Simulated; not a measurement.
According to DFT-PBE with PAW potentials, BaSnO$_{3}$ in the cubic perovskite structure (Pm-3m) relaxes to a = 4.176 Å. Sn has 6 nearest neighbours from 2.09 Å (octahedral); Ba has 12 nearest neighbours from 2.95 Å (cuboctahedral). Against the elements it lies at -2.15 eV/atom, with no fitted shifts.

The Kohn–Sham gap is 0.48 eV (indirect). The valence maximum lies at R and the conduction minimum at Γ. Electrons at the band edge weigh 0.13 mₑ (isotropic).

The bulk modulus is 134 GPa.

Measured, for comparison: gap (eV) 2.95 [indirect, from the absorption edge of a single crystal; temperature not stated; as given in Hyung Joon Kim, Useong Kim, Tai Hoon Kim et al., Physical Review B (2012), arXiv:1207.0764] against 0.48 (no spin–orbit coupling); a (Å) 4.116 [temperature not stated; as given in Woong-Jhae Lee, Hyung Joon Kim, Jeonghun Kang et al., Annual Review of Materials Research (2017), arXiv:1707.09778] against 4.176. The calculation is for a static lattice.

Symmetry was held in the PBE relaxation. The references are the lowest solids computed at this level, not always the standard phases (solids in place of the gases). Spin–orbit coupling is left out wherever it is not named.

Potentials: the later of the program's two PAW sets.
